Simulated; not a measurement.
# How the band gap of SnS (Pnma, No. 62) moves with the method

The reference, 1.08 eV (measured, temperature not stated, no zero-point or thermal correction, compiled measured gap; kind and temperature not stated; as tabulated in Kothakonda et al. (2022), arXiv:2208.02841), is not set against levels without spin–orbit coupling, which can shift the gap.

```tsv
level (code)	value (eV)	cell (Å³/atom)
LDA	0.59	22.71
PBE	1.08	25.66
PBEsol	0.56	23.40
PBE-D3(BJ)	0.76	23.76
PBE-D4	0.76	23.76
HSE06	1.34	25.30
PBE0	1.95	25.42
```

Computed values are for a static lattice. Levels without +SOC have no spin–orbit coupling; where heavier elements are present it shifts gaps, mostly down, and can invert bands.  LDA, PBE, PBE-D3(BJ), PBE-D4: the gap is read on the k mesh or supercell of the run alone and can be too large. LDA, PBE, PBEsol, PBE-D3(BJ), PBE-D4, HSE06, PBE0: the relaxation could not lower the start's symmetry, so the cell can be a saddle point above a distorted one. Each level is taken at its own relaxed cell, except that PBE-D4 shares the cell of PBE-D3(BJ), where its forces and stress were already small; their equal gaps are therefore not independent results. The PBE-D4 run warned that an interatomic distance lies near a switch of the dispersion term, which can move the cell. Cutoffs and k meshes differ between the levels. The program's density-functional and Hartree–Fock values are scalar-relativistic unless marked +SOC, with PAW data made under PBE.

The program is a first-principles code.
